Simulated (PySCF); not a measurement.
C$_{2}$H$_{5}$O$_{2}$, charge +1, singlet, at the geometry of the source list; SVWN5/3-21G in PySCF.

Input for PySCF:
```python
from pyscf import gto, scf, dft

mol = gto.Mole()
mol.atom = '''
    C    -0.07943100    0.61048000   -0.06917100
    O     0.08695300    1.81600400   -0.06917100
    O    -1.31588000    0.04088400   -0.06917100
    H    -1.94707700    0.78950200   -0.06917100
    C     0.99434500   -0.43682800   -0.06917100
    H     1.96875800    0.04778500   -0.06917100
    H     0.88923000   -1.07243300    0.81257600
    H     0.88923000   -1.07243300   -0.95091800
    H    -1.48613000   -0.72296300    0.55336600
'''
mol.basis = '3-21g'
mol.charge = 1
mol.verbose = 4
mol.build()

mf = dft.RKS(mol)
mf.xc = 'lda,vwn'
mf.kernel()
mf.analyze()
```

Write the output that PySCF gives for this input, abridged.


```
PySCF version 2.14.0

[INPUT] verbose = 4
[INPUT] num. atoms = 9
[INPUT] num. electrons = 32
[INPUT] charge = 1
[INPUT] spin (= nelec alpha-beta = 2S) = 0
[INPUT] symmetry False subgroup None
[INPUT] Mole.unit = angstrom
[INPUT] Symbol           X                Y                Z      unit          X                Y                Z       unit  Magmom
[...]
nuclear repulsion = 129.972261598038
number of shells = 30
number of NR pGTOs = 75
number of NR cGTOs = 46
basis = 3-21g
ecp = {}

******** <class 'pyscf.dft.rks.RKS'> ********
method = RKS
initial guess = minao
damping factor = 0
level_shift factor = 0
DIIS = <class 'pyscf.scf.diis.CDIIS'>
diis_start_cycle = 1
diis_space = 8
diis_damp = 0
SCF conv_tol = 1e-09
SCF conv_tol_grad = None
SCF max_cycles = 50
direct_scf = True
direct_scf_tol = 1e-13
XC library pyscf.dft.libxc version 7.1.2
    S. Lehtola, C. Steigemann, M. J. T. Oliveira, and M. A. L. Marques,  SoftwareX 7, 1–5 (2018)
XC functionals = lda,vwn
    P. A. M. Dirac,  Math. Proc. Cambridge Philos. Soc. 26, 376 (1930)
    F. Bloch,  Z. Phys. 57, 545 (1929)
    S. H. Vosko, L. Wilk, and M. Nusair,  Can. J. Phys. 58, 1200 (1980)
radial grids:
    Treutler-Ahlrichs [JCP 102, 346 (1995); DOI:10.1063/1.469408] (M4) radial grids

becke partition: Becke, JCP 88, 2547 (1988); DOI:10.1063/1.454033
pruning grids: <function nwchem_prune>
grids dens level: 3
symmetrized grids: False
atomic radii adjust function: <function treutler_atomic_radii_adjust>
small_rho_cutoff = 0
Set gradient conv threshold to 3.16228e-05
Initial guess from minao.
tot grids = 105440
init E= -227.010863550513
[...]
cycle= 1 E= -226.085906557325  delta_E= 0.925  |g|= 0.93  |ddm|= 2.82
[...]
cycle= 2 E= -224.019131727427  delta_E= 2.07  |g|= 3.01  |ddm|= 4.44
[...]
cycle= 3 E= -226.24601880976  delta_E= -2.23  |g|= 0.44  |ddm|= 3.93
[...]
cycle= 4 E= -226.280260441662  delta_E= -0.0342  |g|= 0.166  |ddm|= 0.462
[...]
cycle= 5 E= -226.284744406398  delta_E= -0.00448  |g|= 0.034  |ddm|= 0.0896
[...]
cycle= 6 E= -226.284999964514  delta_E= -0.000256  |g|= 0.0117  |ddm|= 0.0395
[...]
cycle= 7 E= -226.285030422328  delta_E= -3.05e-05  |g|= 0.00177  |ddm|= 0.0117
[...]
cycle= 8 E= -226.285030926652  delta_E= -5.04e-07  |g|= 0.000789  |ddm|= 0.00172
[...]
cycle= 9 E= -226.285031048799  delta_E= -1.22e-07  |g|= 0.000254  |ddm|= 0.000745
[...]
cycle= 10 E= -226.285031062546  delta_E= -1.37e-08  |g|= 2.28e-05  |ddm|= 0.000202
[...]
cycle= 11 E= -226.285031062676  delta_E= -1.29e-10  |g|= 2.62e-06  |ddm|= 3.05e-05
[...]
Extra cycle  E= -226.285031062669  delta_E= 6.93e-12  |g|= 7.07e-06  |ddm|= 7.6e-06
converged SCF energy = -226.285031062669
**** SCF Summaries ****
Total Energy =                        -226.285031062668622
Nuclear Repulsion Energy =             129.972261598038017
One-electron Energy =                 -559.200868568892929
Two-electron Energy =                  202.943575908186290
Two-electron Coulomb Energy =          230.575786782905851
DFT Exchange-Correlation Energy =      -27.632210874719558
HOMO-LUMO gap [eV] =                     5.053046323270091
**** MO energy ****
[...]
 ** Mulliken pop on meta-lowdin orthogonal AOs  **
 ** Mulliken pop  **
 ** Mulliken atomic charges  **
charge of    0C =      0.40508
charge of    1O =     -0.19946
charge of    2O =     -0.18949
charge of    3H =      0.40515
charge of    4C =     -0.37971
charge of    5H =      0.19343
charge of    6H =      0.16183
charge of    7H =      0.18080
charge of    8H =      0.42237

WARN: System has nonzero charge 1; the dipole moment is origin-dependent.
Location of origin: [0. 0. 0.]

Dipole moment(X, Y, Z, Debye): -4.67112, -1.55088,  1.21519
```
